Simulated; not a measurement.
Results of LDA (plane waves, PAW) for chalcopyrite AgAlS2.

Numerical settings: plane-wave cutoff 520 eV, 8×8×8 k mesh, Fermi–Dirac smearing 0.01 eV, no spin polarisation, scalar-relativistic PAW data made under PBE.

Computed at the level's own relaxed cell.

Problem. Estimate the band gap, lattice constant a and c axis length that the calculation returns.

Solution. 
* **band gap**: 1.82 eV
* **lattice constant a**: 5.553 Å
* **c axis length**: 10.408 Å

Measured, for comparison: band gap 3.6 eV (temperature not stated, no zero-point or thermal correction, direct or pseudo-direct at Γ; as tabulated in Ghosh et al. (2024), arXiv:2401.16805).

Spin–orbit coupling is not included.

The computed numbers hold no vibrational or temperature effects.

Computing time: very roughly 2.5 core-minutes.
